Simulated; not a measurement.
# SiH2− (doublet): correlated methods under varied settings

What do other methods and options give for SiH2− (doublet) at this geometry, and how long do they take?

Computed with an electronic-structure code, Gaussian basis. Level: the settings change from run to run.

17 further runs of the same task are left out: 6 that didn't finish, 11 set aside as unsound or not needed.

**1. The geometry**

The geometry is a PBE0/def2-TZVPD stationary point (not a proven minimum).

3 atoms, charge -1, spin multiplicity 2.

Atoms are counted from 1 here; the program's logs count them from 0.

Bond lengths: Si1–H2 1.552 Å, Si1–H3 1.552 Å. Angles: H2–Si1–H3 91.9°.

**2. NEVPT2(3,4)/STO-3G**

File in.yaml:

```yaml
crystal:
  periodic: [false, false, false]
  atoms:
    - {symbol: Si, position_ang: [0.000000, -0.072260, 0.000000]}
    - {symbol: H, position_ang: [0.000000, 1.006740, 1.115800]}
    - {symbol: H, position_ang: [0.000000, 1.006740, -1.115800]}
basis:
  gaussian: {orbitals: STO-3G, fitting: {mean_field: def2-universal-jkfit}}
total_charge: -1
magnetization: {spin_polarized: false, initial_magnetization: 1}
correlation: {method: sc_nevpt2, electrons: outside_noble_gas, active_space: {window: {electrons: 3, orbitals: 4}, states: [{multiplicity: 2, weights: [1, 1, 1, 0.5]}]}}
```

Command:

```
dft run in.yaml --threads 1 --pin off --events-out ev --progress --plain --max-ram 2393MiB
```

Log:

```text
Functional definition: HF
  name "HF"
  cite "Fock, Z. Phys. 61, 126 (1930) doi:10.1007/BF01340294"
  parent pbe
  exchange = exact_x
  correlation = 0
164 factors; integrals over basis functions are off by at most 7.5e-3 eV
mean field evaluation 1: about -7794.8542 eV, gradient 3.4e0 eV
mean field evaluation 2: about -7794.9190 eV, gradient 9.0e-1 eV
mean field evaluation 4: about -7794.9246 eV, gradient 2.9e-5 eV
mean field -7794.92458061 eV, -286.4581947478 hartree, gradient 2.9e-6 eV, S^2 0.750000; 0 other end points of the search recorded, 0 dependent functions left out
reference -7794.92458061 eV, -286.4581947478 hartree; 9, 8 occupied and 2, 3 virtual orbitals, 164 factors
state -7795.13327937 eV, -286.4658642856 hartree
state -7790.42641779 eV, -286.2928903131 hartree
state -7787.61583797 eV, -286.1896034099 hartree
state -7784.99587967 eV, -286.0933217183 hartree
state -7795.13327937 eV, -286.4658642856 hartree; corrected -7795.66044104 eV, -286.4852371198 hartree
state -7790.42641779 eV, -286.2928903131 hartree; corrected -7791.00930395 eV, -286.3143109845 hartree
state -7787.61583797 eV, -286.1896034099 hartree; corrected -7788.08603057 eV, -286.2068826691 hartree
state -7784.99587967 eV, -286.0933217183 hartree; corrected -7785.59805651 eV, -286.1154513087 hartree
Total energy: -7790.72994395 eV, -286.3040446937 hartree
```

It took 0.09 s on 1 thread of Arm Neoverse V2, shared host.

From the report: 6 determinants; active occupations (of the averaged states) 1.69, 0.87, 0.29, 0.15.

**3. CCSDT on UHF/def2-SVP**

File in.yaml:

```yaml
crystal:
  periodic: [false, false, false]
  atoms:
    - {symbol: Si, position_ang: [0.000000, -0.072260, 0.000000]}
    - {symbol: H, position_ang: [0.000000, 1.006740, 1.115800]}
    - {symbol: H, position_ang: [0.000000, 1.006740, -1.115800]}
basis:
  gaussian: {orbitals: def2-SVP, fitting: {mean_field: def2-universal-jkfit}}
total_charge: -1
magnetization: {spin_polarized: true, initial_magnetization: 1}
correlation: {method: ccsdt, electrons: outside_noble_gas}
accuracy: high
output: {forces: true}
```

Launched as before.

Log:

```text
Functional definition: HF
  name "HF"
  cite "Fock, Z. Phys. 61, 126 (1930) doi:10.1007/BF01340294"
  parent pbe
  exchange = exact_x
  correlation = 0
164 factors; integrals over basis functions are off by at most 3.9e-1 eV
mean field evaluation 1: about -7888.9899 eV, gradient 6.7e0 eV
mean field evaluation 2: about -7889.4790 eV, gradient 2.0e0 eV
mean field evaluation 4: about -7889.5439 eV, gradient 2.0e-1 eV
mean field evaluation 8: about -7889.4789 eV, gradient 2.0e0 eV
mean field evaluation 16: about -7886.9031 eV, gradient 6.0e-2 eV
mean field -7889.54481420 eV, -289.9354241962 hartree, gradient 1.9e-8 eV, S^2 0.767150; 1 other end points of the search recorded, 0 dependent functions left out
determinant -7889.54481420 eV, -289.9354241962 hartree, with singles and doubles -7892.75132380 eV, -290.0532612506 hartree
determinant -7886.90327163 eV, -289.8383492975 hartree, with singles and doubles -7890.16912809 eV, -289.9583673086 hartree
5 core orbitals not correlated: weight in the atoms' cores, before any rotation towards them, 1.000 or more for the frozen orbitals, at most 0.000 for the correlated occupied ones
reference -7889.54481420 eV, -289.9354241962 hartree; 4, 3 occupied and 19, 20 virtual orbitals, 164 factors
second order -2.51404494 eV of doubles, -0.00000000 eV of singles
cycle   1  -3.00602320 eV  change   -4.9e-1 eV  update   6.2e-2
cycle   2  -3.26751261 eV  change   -2.6e-1 eV  update   2.6e-2
cycle   3  -3.28717239 eV  change   -2.0e-2 eV  update   7.8e-3
cycle   4  -3.29042296 eV  change   -3.3e-3 eV  update   3.4e-3
cycle   5  -3.28889880 eV  change    1.5e-3 eV  update   1.1e-3
cycle   6  -3.28895095 eV  change   -5.2e-5 eV  update   3.7e-4
cycle   7  -3.28927729 eV  change   -3.3e-4 eV  update   1.5e-4
cycle   8  -3.28922507 eV  change    5.2e-5 eV  update   5.2e-5
cycle   9  -3.28919145 eV  change    3.4e-5 eV  update   2.0e-5
cycle  10  -3.28920783 eV  change   -1.6e-5 eV  update   6.8e-6
cycle  11  -3.28920878 eV  change   -9.6e-7 eV  update   2.5e-6
cycle  12  -3.28920945 eV  change   -6.7e-7 eV  update   1.2e-6
cycle  13  -3.28920814 eV  change    1.3e-6 eV  update   5.1e-7
cycle  14  -3.28920839 eV  change   -2.4e-7 eV  update   2.0e-7
cycle  15  -3.28920853 eV  change   -1.4e-7 eV  update   8.8e-8
cycle  16  -3.28920860 eV  change   -6.5e-8 eV  update   3.7e-8
cycle  17  -3.28920857 eV  change    2.6e-8 eV  update   1.9e-8
cycle  18  -3.28920855 eV  change    1.8e-8 eV  update   1.4e-8
cycle  19  -3.28920855 eV  change   8.9e-10 eV  update   6.7e-9
cycle  20  -3.28920855 eV  change    4.6e-9 eV  update   2.3e-9
cycle  21  -3.28920855 eV  change   9.7e-10 eV  update  7.8e-10
cycle  22  -3.28920855 eV  change  -7.0e-11 eV  update  2.5e-10
the calculation of the forces begins
Total energy: -7892.83402275 eV, -290.0563003808 hartree
Atom 0 at     0.000000    -0.072260     0.000000 Å, force    -0.000000    -0.128022    -0.000000 eV/Å
Atom 1 at     0.000000     1.006740     1.115800 Å, force    -0.000000     0.064011     0.034329 eV/Å
Atom 2 at     0.000000     1.006740    -1.115800 Å, force     0.000000     0.064011    -0.034329 eV/Å
Dipole moment:     0.000000     0.040194     0.000000 e Å
```

Wall time 4.8 s (1 thread of Arm Neoverse V2, shared host).

From the report: ⟨S²⟩ of the determinant 0.767 (pure doublet: 0.75); correlation -3.2892 eV; T1 0.014; largest double amplitude 0.09.

**4. CCSDT on UHF/aug-cc-pVDZ**

File in.yaml:

```yaml
crystal:
  periodic: [false, false, false]
  atoms:
    - {symbol: Si, position_ang: [0.000000, -0.072260, 0.000000]}
    - {symbol: H, position_ang: [0.000000, 1.006740, 1.115800]}
    - {symbol: H, position_ang: [0.000000, 1.006740, -1.115800]}
basis:
  gaussian: {orbitals: aug-cc-pVDZ}
total_charge: -1
magnetization: {spin_polarized: true, initial_magnetization: 1}
correlation: {method: ccsdt, electrons: outside_noble_gas, diis_vectors: 12}
output: {forces: true}
```

The command is unchanged.

Log:

```text
Functional definition: HF
  name "HF"
  cite "Fock, Z. Phys. 61, 126 (1930) doi:10.1007/BF01340294"
  parent pbe
  exchange = exact_x
  correlation = 0
776 factors; integrals over basis functions are off by at most 2.4e-7 eV
mean field evaluation 1: about -7891.6294 eV, gradient 7.0e0 eV
mean field evaluation 2: about -7891.6296 eV, gradient 7.0e0 eV
mean field evaluation 4: about -7892.3940 eV, gradient 9.8e-1 eV
mean field evaluation 8: about -7892.4242 eV, gradient 8.6e-4 eV
mean field evaluation 16: about -7892.4236 eV, gradient 1.3e-1 eV
mean field evaluation 32: about -7890.2252 eV, gradient 2.3e0 eV
mean field evaluation 64: about -7884.6933 eV, gradient 6.2e-3 eV
mean field evaluation 96: about -7890.1473 eV, gradient 2.6e-1 eV
mean field evaluation 128: about -7889.8361 eV, gradient 1.1e-1 eV
mean field evaluation 160: about -7889.5210 eV, gradient 2.5e-2 eV
mean field evaluation 192: about -7889.3684 eV, gradient 7.6e-4 eV
mean field -7892.42421263 eV, -290.0412401368 hartree, gradient 3.0e-6 eV, S^2 0.771887; 10 other end points of the search recorded, 0 dependent functions left out
determinant -7892.42421263 eV, -290.0412401368 hartree, with singles and doubles -7896.06970622 eV, -290.1752095552 hartree
determinant -7890.65133839 eV, -289.9760882103 hartree, with singles and doubles -7894.18676388 eV, -290.1060127008 hartree
determinant -7890.31189154 eV, -289.9636137685 hartree, with singles and doubles -7893.98546900 eV, -290.0986152503 hartree
determinant -7890.14942787 eV, -289.9576433387 hartree, with singles and doubles -7893.62666456 eV, -290.0854294301 hartree
determinant -7889.98509423 eV, -289.9516041889 hartree, with singles and doubles -7892.98146486 eV, -290.0617187786 hartree
determinant -7889.83554994 eV, -289.9461085376 hartree, with singles and doubles -7893.31824369 eV, -290.0740951723 hartree
determinant -7889.52103433 eV, -289.9345503024 hartree, with singles and doubles -7892.45928005 eV, -290.0425288408 hartree
determinant -7889.40454386 eV, -289.9302693562 hartree, with singles and doubles -7892.90147637 eV, -290.0587792557 hartree
determinant -7889.31313636 eV, -289.9269101929 hartree, with singles and doubles -7892.61393142 eV, -290.0482121737 hartree
5 core orbitals not correlated: weight in the atoms' cores, before any rotation towards them, 1.000 or more for the frozen orbitals, at most 0.000 for the correlated occupied ones
reference -7892.42421263 eV, -290.0412401368 hartree; 4, 3 occupied and 36, 37 virtual orbitals, 776 factors
second order -2.89871244 eV of doubles, -0.00000000 eV of singles
cycle   1  -3.43272782 eV  change   -5.3e-1 eV  update   7.2e-2
cycle   2  -3.75316506 eV  change   -3.2e-1 eV  update   3.3e-2
cycle   3  -3.78484909 eV  change   -3.2e-2 eV  update   1.2e-2
cycle   4  -3.78521031 eV  change   -3.6e-4 eV  update   5.7e-3
cycle   5  -3.78580831 eV  change   -6.0e-4 eV  update   2.1e-3
cycle   6  -3.78483805 eV  change    9.7e-4 eV  update   1.1e-3
cycle   7  -3.78471225 eV  change    1.3e-4 eV  update   5.4e-4
cycle   8  -3.78527020 eV  change   -5.6e-4 eV  update   2.8e-4
cycle   9  -3.78531570 eV  change   -4.5e-5 eV  update   1.3e-4
cycle  10  -3.78518417 eV  change    1.3e-4 eV  update   6.5e-5
cycle  11  -3.78517589 eV  change    8.3e-6 eV  update   3.1e-5
cycle  12  -3.78521079 eV  change   -3.5e-5 eV  update   1.4e-5
cycle  13  -3.78521234 eV  change   -1.5e-6 eV  update   6.7e-6
cycle  14  -3.78520638 eV  change    6.0e-6 eV  update   3.2e-6
cycle  15  -3.78520663 eV  change   -2.6e-7 eV  update   1.8e-6
cycle  16  -3.78520674 eV  change   -1.0e-7 eV  update   1.1e-6
cycle  17  -3.78520788 eV  change   -1.1e-6 eV  update   5.1e-7
cycle  18  -3.78520766 eV  change    2.2e-7 eV  update   2.3e-7
the calculation of the forces begins
Total energy: -7896.20942029 eV, -290.1803439527 hartree
Atom 0 at     0.000000    -0.072260     0.000000 Å, force     0.000000    -0.197109     0.000000 eV/Å
Atom 1 at     0.000000     1.006740     1.115800 Å, force    -0.000000     0.098554     0.141389 eV/Å
Atom 2 at     0.000000     1.006740    -1.115800 Å, force    -0.000000     0.098554    -0.141389 eV/Å
Dipole moment:     0.000000     0.056444    -0.000000 e Å
```

Wall time 43 s (1 thread of Arm Neoverse V2, shared host); peak memory 0.59 GiB.

From the report: ⟨S²⟩ of the determinant 0.772 (pure doublet: 0.75); correlation -3.7852 eV; T1 0.020; largest double amplitude 0.07.

**5. The runs in one table**

Where basis and cores are those of an earlier UCCSDT(Q)/aug-cc-pVDZ run (-7896.2144 eV), and the state is the same kind, the miss against it is given.

```
                                      level         correlated  functions  energy (eV)  from UCCSDT(Q) (meV)    time
NEVPT2(3,4)/STO-3G (mean of several states)  outside noble gas         11   -7790.7299                        0.09 s
                      CCSDT on UHF/def2-SVP  outside noble gas         28   -7892.8340                         4.8 s
                   CCSDT on UHF/aug-cc-pVDZ  outside noble gas         45   -7896.2094                   5.0    43 s
```

**6. Results**

| quantity | value |
| --- | --- |
| runs | 3 |
| quickest | NEVPT2(3,4)/STO-3G (mean of several states), 0.09 s |
| slowest | CCSDT on UHF/aug-cc-pVDZ, 43 s |

What this shows: Total energies in different bases, with other cores or another treatment of relativity can't be set against each other. CCSDT on UHF/aug-cc-pVDZ took 478 times as long as NEVPT2(3,4)/STO-3G (mean of several states); the jobs differ in more than the method.
